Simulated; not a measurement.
# BNH3 (doublet): correlated methods under varied settings at a displaced geometry (v2)

What do other methods and options give for BNH3 (doublet) at this geometry, and how long do they take?

Method: the settings change from run to run; program: unnamed code, Gaussian basis.

19 further runs of the same task are left out: 9 that didn't finish, 10 set aside as unsound or not needed. Runs told in other sessions of the task aren't counted.

## 1. The geometry

The geometry is a PBE0/def2-TZVP stationary point (not a proven minimum) with its atoms shifted at random (size 0.100 Å).

5 atoms, charge 0, spin multiplicity 2.

Atoms are counted from 1 here; the program's logs count them from 0.

Bond lengths: B1–N2 1.327 Å, B1–H3 1.194 Å, B1–H4 1.281 Å, N2–H5 1.073 Å. Angles: N2–B1–H3 118.0°, N2–B1–H4 120.2°, H3–B1–H4 120.4°, B1–N2–H5 166.2°.

## 2. MP2 on ROHF/STO-3G

Contents of in.yaml:

```yaml
crystal:
  periodic: [false, false, false]
  atoms:
    - {symbol: B, position_ang: [0.090245, 0.027725, 0.703444]}
    - {symbol: N, position_ang: [-0.074630, -0.031778, -0.611996]}
    - {symbol: H, position_ang: [0.001991, 1.094205, 1.231968]}
    - {symbol: H, position_ang: [0.085099, -1.045341, 1.403791]}
    - {symbol: H, position_ang: [-0.017959, 0.095363, -1.676265]}
basis:
  gaussian: {orbitals: STO-3G, point_charges: [{charge: 1.00, position_ang: [4.707, -0.269, -0.826]}]}
magnetization: {spin_polarized: false, initial_magnetization: 1}
correlation: {method: mp2, electrons: outside_noble_gas}
accuracy: high
```

Launch:

```
> dft run in.yaml --threads 1 --pin off --events-out ev --progress --plain --max-ram 2393MiB
```

Log:

```text
Functional definition: HF
  name "HF"
  cite "Fock, Z. Phys. 61, 126 (1930) doi:10.1007/BF01340294"
  parent pbe
  exchange = exact_x
  correlation = 0
208 factors; integrals over basis functions are off by at most 3.0e-8 eV
mean field evaluation 1: about -2169.7482 eV, gradient 1.5e1 eV
mean field evaluation 2: about -2169.7674 eV, gradient 1.5e1 eV
mean field evaluation 4: about -2171.2864 eV, gradient 1.8e0 eV
mean field evaluation 8: about -2171.3191 eV, gradient 3.5e-2 eV
mean field -2171.31916020 eV, -79.7945073642 hartree, gradient 1.8e-8 eV, S^2 0.750000; 0 other end points of the search recorded, 0 dependent functions left out
mean field evaluation 16: about -2169.9620 eV, gradient 1.2e1 eV
2 core orbitals not correlated: weight in the atoms' cores, before any rotation towards them, 1.000 or more for the frozen orbitals, at most 0.000 for the correlated occupied ones
reference -2171.31916020 eV, -79.7945073642 hartree; 6, 5 occupied and 5, 6 virtual orbitals, 208 factors
second order -2.19516376 eV of doubles, -0.05068646 eV of singles
Total energy: -2173.56501042 eV, -79.8770408377 hartree
```

Run time: 0.09 s. Hardware: 1 thread of INTEL XEON PLATINUM 8581C at 2.10GHz, shared host.

## 3. CISD/cc-pVDZ

in.yaml, as its differences from that of step 2:

```diff
@@ -9,5 +9,6 @@
 basis:
-  gaussian: {orbitals: STO-3G, point_charges: [{charge: 1.00, position_ang: [4.707, -0.269, -0.826]}]}
+  gaussian: {orbitals: cc-pVDZ}
 magnetization: {spin_polarized: false, initial_magnetization: 1}
-correlation: {method: mp2, electrons: outside_noble_gas}
+hamiltonian: {pseudopotentials: {relativity: none}}
+correlation: {active_space: {ras: {orbitals: [5, 1, 35], electrons: 11, max_holes: 2, max_particles: 2}, fixed_orbitals: true}}
 accuracy: high
```

Launched as before.

Log:

```text
Functional definition: HF
  name "HF"
  cite "Fock, Z. Phys. 61, 126 (1930) doi:10.1007/BF01340294"
  parent pbe
  exchange = exact_x
  correlation = 0
930 factors; integrals over basis functions are off by at most 3.4e-9 eV
mean field evaluation 1: about -2196.8034 eV, gradient 2.5e1 eV
mean field evaluation 2: about -2196.8038 eV, gradient 2.5e1 eV
mean field evaluation 4: about -2199.3305 eV, gradient 3.2e0 eV
mean field evaluation 8: about -2199.5364 eV, gradient 8.9e-2 eV
mean field evaluation 16: about -2199.5348 eV, gradient 4.7e-1 eV
mean field -2199.53643357 eV, -80.8314730344 hartree, gradient 8.9e-8 eV, S^2 0.750000; 2 other end points of the search recorded, 0 dependent functions left out
reference -2199.53643357 eV, -80.8314730344 hartree; 8, 7 occupied and 35, 36 virtual orbitals, 930 factors
state -2206.28471233 eV, -81.0794677046 hartree
Total energy: -2206.28471233 eV, -81.0794677046 hartree
```

Wall time 2.4 s (1 thread of INTEL XEON PLATINUM 8581C at 2.10GHz, shared host).

From the report: 80,541 determinants.

## 4. BCCD(T) on ROHF/cc-pVDZ

in.yaml, as its differences from that of step 3:

```diff
@@ -11,4 +11,3 @@
 magnetization: {spin_polarized: false, initial_magnetization: 1}
-hamiltonian: {pseudopotentials: {relativity: none}}
-correlation: {active_space: {ras: {orbitals: [5, 1, 35], electrons: 11, max_holes: 2, max_particles: 2}, fixed_orbitals: true}}
-accuracy: high
+correlation: {method: bccd_t, electrons: outside_noble_gas}
+scf: {lower_state_search: off}
```

Launched as before.

Log:

```text
Functional definition: HF
  name "HF"
  cite "Fock, Z. Phys. 61, 126 (1930) doi:10.1007/BF01340294"
  parent pbe
  exchange = exact_x
  correlation = 0
these checks for a lower state are left out or cut short: stability, starts, cluster_reference, orbital_swaps, neighbouring_geometries, increment
399 factors; integrals over basis functions are off by at most 7.3e-4 eV
mean field evaluation 1: about -2196.8034 eV, gradient 2.5e1 eV
mean field evaluation 2: about -2196.8038 eV, gradient 2.5e1 eV
mean field evaluation 4: about -2199.3304 eV, gradient 3.2e0 eV
mean field evaluation 8: about -2199.5363 eV, gradient 8.9e-2 eV
mean field -2199.53641190 eV, -80.8314722381 hartree, gradient 2.2e-6 eV, S^2 0.750000; 0 other end points of the search recorded, 0 dependent functions left out
2 core orbitals not correlated: weight in the atoms' cores, before any rotation towards them, 1.000 or more for the frozen orbitals, at most 0.000 for the correlated occupied ones
reference -2199.53641190 eV, -80.8314722381 hartree; 6, 5 occupied and 35, 36 virtual orbitals, 399 factors
second order -6.27890059 eV of doubles, -0.09079900 eV of singles
cycle   1  -6.97870544 eV  change   -6.1e-1 eV  update   7.9e-2
cycle   2  -7.25152373 eV  change   -2.7e-1 eV  update   3.3e-2
cycle   3  -7.31972131 eV  change   -6.8e-2 eV  update   2.3e-2
cycle   4  -7.30062337 eV  change    1.9e-2 eV  update   1.3e-2
cycle   5  -7.29545199 eV  change    5.2e-3 eV  update   4.3e-3
cycle   6  -7.29291879 eV  change    2.5e-3 eV  update   2.1e-3
cycle   7  -7.29220010 eV  change    7.2e-4 eV  update   7.7e-4
cycle   8  -7.29226397 eV  change   -6.4e-5 eV  update   3.3e-4
cycle   9  -7.29214811 eV  change    1.2e-4 eV  update   1.4e-4
cycle  10  -7.29212133 eV  change    2.7e-5 eV  update   6.9e-5
cycle  11  -7.29214526 eV  change   -2.4e-5 eV  update   4.5e-5
cycle  12  -7.29212967 eV  change    1.6e-5 eV  update   3.0e-5
cycle  13  -7.29213929 eV  change   -9.6e-6 eV  update   1.9e-5
cycle  14  -7.29212783 eV  change    1.1e-5 eV  update   7.7e-6
perturbative correction -0.22935134 eV, -0.0084285061 hartree
Total energy: -2207.05789106 eV, -81.1078814990 hartree
Checks for a lower state left out: stability, starts, cluster_reference, orbital_swaps, neighbouring_geometries, increment
```

Run time: 1 s. Hardware: 1 thread of INTEL XEON PLATINUM 8581C at 2.10GHz, shared host.

From the report: correlation -7.5215 eV; largest double amplitude 0.06.

## 5. BCCD(T) on ROHF/cc-pVDZ

in.yaml, as its differences from that of step 4:

```diff
@@ -11,3 +11,3 @@
 magnetization: {spin_polarized: false, initial_magnetization: 1}
-correlation: {method: bccd_t, electrons: outside_noble_gas}
-scf: {lower_state_search: off}
+correlation: {method: bccd_t, electrons: valence}
+output: {forces: true}
```

Same command.

Log:

```text
Functional definition: HF
  name "HF"
  cite "Fock, Z. Phys. 61, 126 (1930) doi:10.1007/BF01340294"
  parent pbe
  exchange = exact_x
  correlation = 0
399 factors; integrals over basis functions are off by at most 7.3e-4 eV
mean field evaluation 1: about -2196.8034 eV, gradient 2.5e1 eV
mean field evaluation 2: about -2196.8038 eV, gradient 2.5e1 eV
mean field evaluation 4: about -2199.3304 eV, gradient 3.2e0 eV
mean field evaluation 8: about -2199.5363 eV, gradient 8.9e-2 eV
mean field evaluation 16: about -2199.5201 eV, gradient 1.6e0 eV
mean field evaluation 32: about -2197.7868 eV, gradient 1.3e-1 eV
mean field evaluation 64: about -2197.7102 eV, gradient 4.4e0 eV
mean field -2199.53641190 eV, -80.8314722381 hartree, gradient 2.2e-6 eV, S^2 0.750000; 3 other end points of the search recorded, 0 dependent functions left out
mean field evaluation 96: about -2198.2981 eV, gradient 2.3e0 eV
determinant -2199.53641190 eV, -80.8314722381 hartree, with singles and doubles -2206.84923554 eV, -81.1002135498 hartree
determinant -2197.78537612 eV, -80.7671228600 hartree, with singles and doubles -2204.65031933 eV, -81.0194048697 hartree
2 core orbitals not correlated: weight in the atoms' cores, before any rotation towards them, 1.000 or more for the frozen orbitals, at most 0.000 for the correlated occupied ones
reference -2199.53641190 eV, -80.8314722381 hartree; 6, 5 occupied and 35, 36 virtual orbitals, 399 factors
second order -6.27890059 eV of doubles, -0.09079900 eV of singles
cycle   1  -7.29359843 eV  change    1.9e-2 eV  update   1.1e-2
cycle   2  -7.29757091 eV  change   -4.0e-3 eV  update   3.7e-3
cycle   3  -7.29287273 eV  change    4.7e-3 eV  update   2.6e-3
cycle   4  -7.29227972 eV  change    5.9e-4 eV  update   1.3e-3
cycle   5  -7.29227239 eV  change    7.3e-6 eV  update   5.6e-4
cycle   6  -7.29214886 eV  change    1.2e-4 eV  update   2.3e-4
cycle   7  -7.29212564 eV  change    2.3e-5 eV  update   9.3e-5
cycle   8  -7.29212711 eV  change   -1.5e-6 eV  update   4.4e-5
cycle   9  -7.29213040 eV  change   -3.3e-6 eV  update   2.6e-5
cycle  10  -7.29212685 eV  change    3.5e-6 eV  update   1.7e-5
cycle  11  -7.29212775 eV  change   -8.9e-7 eV  update   9.8e-6
cycle  12  -7.29212899 eV  change   -1.2e-6 eV  update   5.8e-6
cycle  13  -7.29212879 eV  change    2.0e-7 eV  update   2.9e-6
cycle  14  -7.29212915 eV  change   -3.7e-7 eV  update   1.2e-6
cycle  15  -7.29212907 eV  change    8.1e-8 eV  update   4.5e-7
perturbative correction -0.22935213 eV, -0.0084285352 hartree
the calculation of the forces begins
Total energy: -2207.05789310 eV, -81.1078815740 hartree
Atom 0 at     0.090245     0.027725     0.703444 Å, force    -0.406194    -1.339920     1.651511 eV/Å
Atom 1 at    -0.074630    -0.031778    -0.611996 Å, force     0.106954     0.073238    -3.946431 eV/Å
Atom 2 at     0.001991     1.094205     1.231968 Å, force     0.187856     0.592096     0.411946 eV/Å
Atom 3 at     0.085099    -1.045341     1.403791 Å, force     0.210944     0.952999    -0.653151 eV/Å
Atom 4 at    -0.017959     0.095363    -1.676265 Å, force    -0.099560    -0.278414     2.536124 eV/Å
Dipole moment:     0.034445     0.045223    -0.410182 e Å
```

It took 4.2 s on 1 thread of INTEL XEON PLATINUM 8581C at 2.10GHz, shared host.

From the report: correlation -7.5215 eV; largest double amplitude 0.06.

## 6. MP2 on ROHF/cc-pVDZ

in.yaml, as its differences from that of step 5:

```diff
@@ -9,5 +9,4 @@
 basis:
-  gaussian: {orbitals: cc-pVDZ}
+  gaussian: {orbitals: cc-pVDZ, point_charges: [{charge: 1.00, position_ang: [4.954, -0.180, -0.721]}]}
 magnetization: {spin_polarized: false, initial_magnetization: 1}
-correlation: {method: bccd_t, electrons: valence}
-output: {forces: true}
+correlation: {method: mp2, electrons: valence}
```

Same command.

Log:

```text
Functional definition: HF
  name "HF"
  cite "Fock, Z. Phys. 61, 126 (1930) doi:10.1007/BF01340294"
  parent pbe
  exchange = exact_x
  correlation = 0
399 factors; integrals over basis functions are off by at most 7.3e-4 eV
mean field evaluation 1: about -2196.7733 eV, gradient 2.5e1 eV
mean field evaluation 2: about -2196.7736 eV, gradient 2.5e1 eV
mean field evaluation 4: about -2199.3121 eV, gradient 3.2e0 eV
mean field evaluation 8: about -2199.5291 eV, gradient 9.8e-2 eV
mean field evaluation 16: about -2199.5273 eV, gradient 5.2e-1 eV
mean field -2199.52921190 eV, -80.8312076427 hartree, gradient 2.4e-6 eV, S^2 0.750000; 2 other end points of the search recorded, 0 dependent functions left out
mean field evaluation 32: about -2199.7041 eV, gradient 2.3e-4 eV
2 core orbitals not correlated: weight in the atoms' cores, before any rotation towards them, 1.000 or more for the frozen orbitals, at most 0.000 for the correlated occupied ones
reference -2199.52921190 eV, -80.8312076427 hartree; 6, 5 occupied and 35, 36 virtual orbitals, 399 factors
second order -6.29369647 eV of doubles, -0.09166944 eV of singles
Total energy: -2205.91457780 eV, -81.0658655115 hartree
```

It took 0.33 s on 1 thread of INTEL XEON PLATINUM 8581C at 2.10GHz, shared host.

[end of part 1 of 2]

Hardware for the timed runs behind this: one thread of Intel Xeon Platinum 8581C. The machines were shared with other jobs. The program was a development build.
